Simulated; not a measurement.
# AlH4+ (triplet): correlated methods under varied settings at distance Al1–H5 = 1.663 Å

What do other methods and options give for AlH4+ (triplet) at this geometry, and how long do they take?

Computed with an electronic-structure code, Gaussian basis. Level: the settings change from run to run.

21 further runs of the same task are left out: 12 for a known fault of the program, 8 that didn't finish, 1 set aside as unsound or not needed.

## 1. The geometry

The geometry derives from a PBE0/def2-TZVP stationary point (not a proven minimum). One bond is set to the value named and the two fragments are kept rigid.

5 atoms, charge 1, spin multiplicity 3.

Atoms are counted from 1 here; the program's logs count them from 0.

Bond lengths: Al1–H2 1.663 Å, Al1–H3 1.663 Å, Al1–H4 1.663 Å, Al1–H5 1.663 Å. Angles: H2–Al1–H3 135.7°, H2–Al1–H4 64.5°, H2–Al1–H5 135.7°, H3–Al1–H4 135.7°, H3–Al1–H5 64.5°, H4–Al1–H5 135.7°.

As a file:

```xyz
5
AlH4
Al    0.0000    0.0000    0.0000
H     0.6212    1.4104    0.6259
H    -0.6250   -1.4074    0.6289
H    -0.6299    1.4035   -0.6327
H     0.6337   -1.4065   -0.6222
```

## 2. MRCISD+Q(6,5)/cc-pVDZ

Input file in.yaml:

```yaml
crystal:
  periodic: [false, false, false]
  atoms:
    - {symbol: Al, position_ang: [0.000000, 0.000000, 0.000000]}
    - {symbol: H, position_ang: [0.621180, 1.410429, 0.625916]}
    - {symbol: H, position_ang: [-0.624953, -1.407416, 0.628935]}
    - {symbol: H, position_ang: [-0.629895, 1.403521, -0.632699]}
    - {symbol: H, position_ang: [0.633669, -1.406534, -0.622152]}
basis:
  gaussian: {orbitals: cc-pVDZ}
total_charge: 1
magnetization: {spin_polarized: false, initial_magnetization: 2}
correlation: {method: fic_mrcisd_q, electrons: outside_noble_gas, active_space: {window: {electrons: 6, orbitals: 5}, states: [{multiplicity: 3, weights: [1, 0.5, 0.5, 0.5]}], root: 2}}
```

Run with:

```sh
$ dft run in.yaml --threads 1 --pin off --events-out ev --progress --plain --max-ram 2393MiB
```

What it wrote, shortened:

```text
Functional definition: HF
  name "HF"
  cite "Fock, Z. Phys. 61, 126 (1930) doi:10.1007/BF01340294"
  parent pbe
[...]
723 factors; integrals over basis functions are off by at most 2.2e-7 eV
[...]
mean field -6632.84496200 eV, -243.7525564498 hartree, gradient 1.3e-6 eV, S^2 2.000000; 0 other end points of the search recorded, 0 dependent functions left out
reference -6632.84496200 eV, -243.7525564498 hartree; 9, 7 occupied and 29, 31 virtual orbitals, 723 factors
state -6633.13246305 eV, -243.7631219183 hartree
state -6629.27911395 eV, -243.6215139510 hartree
state -6628.70510352 eV, -243.6004194566 hartree
state -6626.51610195 eV, -243.5199751327 hartree
contracted CI cycle   1: correlation 0.00000000 eV, 0.0000000000 hartree, residual 1.10e1 eV
contracted CI cycle   2: correlation -2.33528144 eV, -0.0858200099 hartree, residual 2.37e0 eV
contracted CI cycle   3: correlation -2.45222806 eV, -0.0901177190 hartree, residual 5.76e-1 eV
contracted CI cycle   4: correlation -2.45881219 eV, -0.0903596814 hartree, residual 1.55e-1 eV
contracted CI cycle   5: correlation -2.45931887 eV, -0.0903783013 hartree, residual 4.36e-2 eV
contracted CI cycle   6: correlation -2.45935614 eV, -0.0903796711 hartree, residual 1.09e-2 eV
contracted CI cycle   7: correlation -2.45935850 eV, -0.0903797578 hartree, residual 2.83e-3 eV
contracted CI cycle   8: correlation -2.45935867 eV, -0.0903797641 hartree, residual 7.55e-4 eV
[...]
contracted CI cycle   9: correlation -2.95981679 eV, -0.1087712608 hartree, residual 2.80e-3 eV
contracted CI cycle  10: correlation -2.95981698 eV, -0.1087712677 hartree, residual 8.76e-4 eV
state -6628.70510352 eV, -243.6004194566 hartree; corrected -6632.08475261 eV, -243.7246192699 hartree
contracted CI cycle   1: correlation 0.00000000 eV, 0.0000000000 hartree, residual 1.06e1 eV
contracted CI cycle   2: correlation -2.57590095 eV, -0.0946626141 hartree, residual 2.64e0 eV
contracted CI cycle   3: correlation -2.76539882 eV, -0.1016265320 hartree, residual 9.29e-1 eV
contracted CI cycle   4: correlation -2.79317304 eV, -0.1026472160 hartree, residual 4.09e-1 eV
contracted CI cycle   5: correlation -2.79826345 eV, -0.1028342849 hartree, residual 1.70e-1 eV
contracted CI cycle   6: correlation -2.79922097 eV, -0.1028694732 hartree, residual 7.87e-2 eV
contracted CI cycle   7: correlation -2.79944079 eV, -0.1028775514 hartree, residual 4.14e-2 eV
contracted CI cycle   8: correlation -2.79950369 eV, -0.1028798629 hartree, residual 2.13e-2 eV
contracted CI cycle   9: correlation -2.79951981 eV, -0.1028804554 hartree, residual 1.03e-2 eV
contracted CI cycle  10: correlation -2.79952343 eV, -0.1028805885 hartree, residual 4.63e-3 eV
contracted CI cycle  11: correlation -2.79952412 eV, -0.1028806138 hartree, residual 1.83e-3 eV
contracted CI cycle  12: correlation -2.79952422 eV, -0.1028806176 hartree, residual 7.23e-4 eV
contracted CI cycle  13: correlation -2.79952424 eV, -0.1028806182 hartree, residual 2.78e-4 eV
state -6626.51610195 eV, -243.5199751327 hartree; corrected -6629.75890131 eV, -243.6391458110 hartree
Total energy: -6632.08475261 eV, -243.7246192699 hartree
```

It took 1.5 s on 1 thread of Arm Neoverse V1, shared host.

From the report: 48 determinants; active occupations (of the averaged states) 1.81, 1.60, 1.35, 1.15, 0.10.

## 3. HF/cc-pVDZ

in.yaml, as its differences from that of step 2:

```diff
@@ -11,3 +11,5 @@
 total_charge: 1
-magnetization: {spin_polarized: false, initial_magnetization: 2}
-correlation: {method: fic_mrcisd_q, electrons: outside_noble_gas, active_space: {window: {electrons: 6, orbitals: 5}, states: [{multiplicity: 3, weights: [1, 0.5, 0.5, 0.5]}], root: 2}}
+magnetization: {spin_polarized: true, initial_magnetization: 2}
+hamiltonian: {xc: hf}
+accuracy: high
+output: {forces: true, orbitals: {seedname: orbitals}}
```

The command is unchanged.

What it wrote, shortened:

```text
Functional definition: HF
  name "HF"
  cite "Fock, Z. Phys. 61, 126 (1930) doi:10.1007/BF01340294"
  parent pbe
[...]
813 factors; integrals over basis functions are off by at most 2.8e-9 eV
[...]
mean field -6633.19819301 eV, -243.7655374499 hartree, gradient 6.5e-9 eV, S^2 2.041493; 0 other end points of the search recorded, 0 dependent functions left out
[...]
reference -6633.19819301 eV, -243.7655374499 hartree; 9, 7 occupied and 29, 31 virtual orbitals, 813 factors
Total energy: -6633.19819301 eV, -243.7655374499 hartree
Atom 0 at     0.000000     0.000000     0.000000 Å, force     0.000000    -0.000001     0.000000 eV/Å
Atom 1 at     0.621180     1.410429     0.625916 Å, force     0.075786     0.060550     0.076285 eV/Å
Atom 2 at    -0.624953    -1.407416     0.628935 Å, force    -0.076244    -0.060183     0.076117 eV/Å
Atom 3 at    -0.629895     1.403521    -0.632699 Å, force    -0.076158     0.059711    -0.076575 eV/Å
Atom 4 at     0.633669    -1.406534    -0.622152 Å, force     0.076616    -0.060076    -0.075827 eV/Å
Dipole moment:     0.000000    -0.000000     0.000000 e Å
```

Wall time 0.66 s (1 thread of Arm Neoverse V1, shared host).

From the report: ⟨S²⟩ of the determinant 2.041 (pure triplet: 2.00).

## 4. BCCD/cc-pVDZ

in.yaml, as its differences from that of step 3:

```diff
@@ -12,4 +12,3 @@
 magnetization: {spin_polarized: true, initial_magnetization: 2}
-hamiltonian: {xc: hf}
-accuracy: high
-output: {forces: true, orbitals: {seedname: orbitals}}
+hamiltonian: {xc: {name: r2SCAN}}
+correlation: {method: bccd, electrons: valence}
```

Launched as before.

What it wrote, shortened:

```text
Functional definition: r2SCAN
  name "r2SCAN"
  cite "Furness, Kaplan, Ning, Perdew & Sun, J. Phys. Chem. Lett. 11, 8208 (2020) doi:10.1021/acs.jpclett.0c02405"
  cite "Furness, Kaplan, Ning, Perdew & Sun, J. Phys. Chem. Lett. 11, 9248 (2020) doi:10.1021/acs.jpclett.0c03077"
  parent r2scan
[...]
352 factors; integrals over basis functions are off by at most 1.2e-3 eV
[...]
mean field -6647.72249295 eV, -244.2992956277 hartree, gradient 2.9e-6 eV, S^2 2.013734; 0 other end points of the search recorded, 0 dependent functions left out
5 core orbitals not correlated: weight in the atoms' cores, before any rotation towards them, 1.000 or more for the frozen orbitals, at most 0.000 for the correlated occupied ones
reference -6633.00198833 eV, -243.7583270610 hartree; 4, 2 occupied and 29, 31 virtual orbitals, 352 factors
second order -1.91162584 eV of doubles, -0.10076757 eV of singles
cycle   1  -2.42894050 eV  change   -4.2e-1 eV  update   5.3e-2
[...]
cycle  10  -2.64205635 eV  change   -6.6e-7 eV  update   2.9e-6
Total energy: -6635.64404468 eV, -243.8554208410 hartree
```

Run time: 2.2 s. Hardware: 1 thread of Arm Neoverse V1, shared host.

From the report: ⟨S²⟩ of the determinant 2.014 (pure triplet: 2.00); correlation -2.6421 eV; largest double amplitude 0.05.

## 5. CCSDT(Q) on ROHF/6-31G*

in.yaml, as its differences from that of step 4:

```diff
@@ -9,6 +9,7 @@
 basis:
-  gaussian: {orbitals: cc-pVDZ}
+  gaussian: {orbitals: "6-31G*"}
 total_charge: 1
-magnetization: {spin_polarized: true, initial_magnetization: 2}
-hamiltonian: {xc: {name: r2SCAN}}
-correlation: {method: bccd, electrons: valence}
+magnetization: {spin_polarized: false, initial_magnetization: 2}
+correlation: {method: ccsdt_q, electrons: valence}
+accuracy: high
+output: {forces: true}
```

Launched as before.

What it wrote, shortened:

```text
Functional definition: HF
  name "HF"
  cite "Fock, Z. Phys. 61, 126 (1930) doi:10.1007/BF01340294"
  parent pbe
[...]
541 factors; integrals over basis functions are off by at most 3.9e-9 eV
[...]
mean field -6632.33647031 eV, -243.7338697248 hartree, gradient 7.9e-8 eV, S^2 2.000000; 0 other end points of the search recorded, 0 dependent functions left out
[...]
5 core orbitals not correlated: weight in the atoms' cores, before any rotation towards them, 1.000 or more for the frozen orbitals, at most 0.000 for the correlated occupied ones
reference -6632.33647031 eV, -243.7338697248 hartree; 4, 2 occupied and 18, 20 virtual orbitals, 541 factors
second order -1.39506322 eV of doubles, -0.15455473 eV of singles
cycle   1  -1.94050142 eV  change   -3.9e-1 eV  update   6.0e-2
[...]
cycle  21  -2.22050039 eV  change  -1.7e-10 eV  update  3.7e-10
perturbative correction -0.00094964 eV, -0.0000348987 hartree
[...]
Total energy: -6634.55792034 eV, -243.8155065078 hartree
Atom 0 at     0.000000     0.000000     0.000000 Å, force     0.000000    -0.000001     0.000000 eV/Å
Atom 1 at     0.621180     1.410429     0.625916 Å, force     0.196533     0.062321     0.197761 eV/Å
Atom 2 at    -0.624953    -1.407416     0.628935 Å, force    -0.197720    -0.061373     0.196872 eV/Å
Atom 3 at    -0.629895     1.403521    -0.632699 Å, force    -0.196913     0.060149    -0.198056 eV/Å
Atom 4 at     0.633669    -1.406534    -0.622152 Å, force     0.198099    -0.061096    -0.196577 eV/Å
Dipole moment:     0.000000    -0.000000     0.000000 e Å
```

Wall time 13 s (1 thread of Arm Neoverse V1, shared host).

From the report: correlation -2.2215 eV; T1 0.027; largest double amplitude 0.07.

## 6. NEVPT4(SD)(2,8)/6-31G

in.yaml, as its differences from that of step 5:

```diff
@@ -9,7 +9,5 @@
 basis:
-  gaussian: {orbitals: "6-31G*"}
+  gaussian: {orbitals: 6-31G}
 total_charge: 1
 magnetization: {spin_polarized: false, initial_magnetization: 2}
-correlation: {method: ccsdt_q, electrons: valence}
-accuracy: high
-output: {forces: true}
+correlation: {method: fic_nevpt4_sd, electrons: outside_noble_gas, active_space: {window: {electrons: 2, orbitals: 8}, states: [{multiplicity: 3, weights: [1, 0.5]}]}}
```

Same command.

What it wrote, shortened:

```text
Functional definition: HF
  name "HF"
  cite "Fock, Z. Phys. 61, 126 (1930) doi:10.1007/BF01340294"
  parent pbe
[...]
463 factors; integrals over basis functions are off by at most 7.6e-8 eV
[...]
mean field -6631.34219312 eV, -243.6973307119 hartree, gradient 5.4e-7 eV, S^2 2.000000; 0 other end points of the search recorded, 0 dependent functions left out
reference -6631.34219312 eV, -243.6973307119 hartree; 9, 7 occupied and 12, 14 virtual orbitals, 463 factors
state -6631.28157400 eV, -243.6951030005 hartree
state -6623.65099296 eV, -243.4146843194 hartree
state -6631.28157400 eV, -243.6951030005 hartree; corrected -6633.17062701 eV, -243.7645244181 hartree
state -6623.65099296 eV, -243.4146843194 hartree; corrected -6626.98225872 eV, -243.5371060782 hartree
WARN: 2 active orbitals are nearly empty or full. The corrections depend on them more than the energy does, and are more stable in an active space without them
Total energy: -6631.10783758 eV, -243.6887183048 hartree
```

Wall time 2.4 s (1 thread of Arm Neoverse V1, shared host).

From the report: 30 determinants; active occupations (of the averaged states) 1.00, 0.67, 0.33, 0.00, 0.00, 0.00, 0.00, 0.00. The report marks this result as in doubt.

## 7. CCSDT on ROHF/def2-SVPD

in.yaml, as its differences from that of step 6:

```diff
@@ -9,5 +9,5 @@
 basis:
-  gaussian: {orbitals: 6-31G}
+  gaussian: {orbitals: def2-SVPD}
 total_charge: 1
 magnetization: {spin_polarized: false, initial_magnetization: 2}
-correlation: {method: fic_nevpt4_sd, electrons: outside_noble_gas, active_space: {window: {electrons: 2, orbitals: 8}, states: [{multiplicity: 3, weights: [1, 0.5]}]}}
+correlation: {method: ccsdt, electrons: valence}
```

Launched as before.

What it wrote, shortened:

```text
Functional definition: HF
  name "HF"
  cite "Fock, Z. Phys. 61, 126 (1930) doi:10.1007/BF01340294"
  parent pbe
[...]
935 factors; integrals over basis functions are off by at most 2.2e-7 eV
[...]
mean field -6630.86688419 eV, -243.6798634308 hartree, gradient 1.3e-6 eV, S^2 2.000000; 0 other end points of the search recorded, 0 dependent functions left out
[...]
5 core orbitals not correlated: weight in the atoms' cores, before any rotation towards them, 1.000 or more for the frozen orbitals, at most 0.000 for the correlated occupied ones
reference -6630.86688419 eV, -243.6798634308 hartree; 4, 2 occupied and 47, 49 virtual orbitals, 935 factors
second order -2.03306731 eV of doubles, -0.20422648 eV of singles
cycle   1  -2.70457649 eV  change   -4.6e-1 eV  update   6.0e-2
[...]
cycle  14  -2.99325330 eV  change    4.1e-7 eV  update   3.2e-7
Total energy: -6633.86013749 eV, -243.7898634607 hartree
```

It took 11 s on 1 thread of Arm Neoverse V1, shared host; peak memory 0.29 GiB.

From the report: correlation -2.9933 eV; T1 0.028; largest double amplitude 0.05.

## 8. All runs side by side

Where basis and cores are those of an earlier FCI/cc-pVDZ run (-6635.7431 eV), and the state is the same kind, the miss against it is given. † marks a result that the program doubts.

| level | correlated | functions | energy (eV) | from FCI (meV) | time |
| --- | --- | --- | --- | --- | --- |
| MRCISD+Q(6,5)/cc-pVDZ (excited root 2 of an average) | outside noble gas | 38 | -6632.0848 |  | 1.5 s |
| HF/cc-pVDZ |  | 38 | -6633.1982 | 2544.9 | 0.66 s |
| BCCD/cc-pVDZ (on r2SCAN orbitals) | valence | 38 | -6635.6440 | 99.1 | 2.2 s |
| CCSDT(Q) on ROHF/6-31G* | valence | 27 | -6634.5579 |  | 13 s |
| NEVPT4(SD)(2,8)/6-31G (mean of several states) † | outside noble gas | 21 | -6631.1078 |  | 2.4 s |
| CCSDT on ROHF/def2-SVPD | valence | 56 | -6633.8601 |  | 11 s |

## 9. Outcome

```
quantity                          value
    runs                              6
quickest             HF/cc-pVDZ, 0.66 s
 slowest  CCSDT(Q) on ROHF/6-31G*, 13 s
```

**Reading.** Total energies in different bases, with other cores or another treatment of relativity can't be set against each other. CCSDT(Q) on ROHF/6-31G* took 19 times as long as HF/cc-pVDZ; the jobs differ in more than the method. Hartree-Fock, CASSCF and CASCI lack dynamic correlation by design. Cores frozen from Kohn-Sham orbitals shift the total energy.
